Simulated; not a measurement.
## Chalcopyrite CdSiAs₂ (structure not from a measured cell)

The numbers are results of r²SCAN (plane waves, PAW), not measurements.

Run with plane-wave cutoff 560 eV, 8×8×8 k mesh, Fermi–Dirac smearing 0.01 eV, scalar-relativistic PAW data made under PBE.

Cell (relaxed with PBEsol):

CdAs$_{2}$Si is taken in the tetragonal space group I-42d (No. 122), the chalcopyrite structure, Pearson symbol tI16. Cell: a = b = 5.8764 Å, c = 10.9592 Å, α = β = γ = 90.00°. Cd on 4a has 4 As at 2.624 Å (tetrahedral). Si on 4b is coordinated by 4 As at 2.366 Å (tetrahedral). As on 8d is coordinated by 2 Si at 2.366 Å and 2 Cd at 2.624 Å (tetrahedral). (Neighbours: up to the widest gap in distance over summed covalent radii, below 1.35, at either atom; cation-cation and far metal-metal contacts left out.)
(The calculation used a cell of 8 atoms; values per cell refer to that cell.)

```
Item        Value
--------  -------
band gap  1.15 eV
```

Measured, for comparison: band gap 1.55 eV (temperature not stated, not corrected to a static lattice, direct, our sources range from 1.55 to 1.60; as tabulated in Rashkeev et al. (1999), arXiv:cond-mat/9809378).

Note: cell and atoms aren't relaxed at this level (largest force component 0.18 eV/Å, pressure 0.8 GPa).

Spin–orbit coupling is not included.

The computed numbers hold no vibrational or temperature effects.
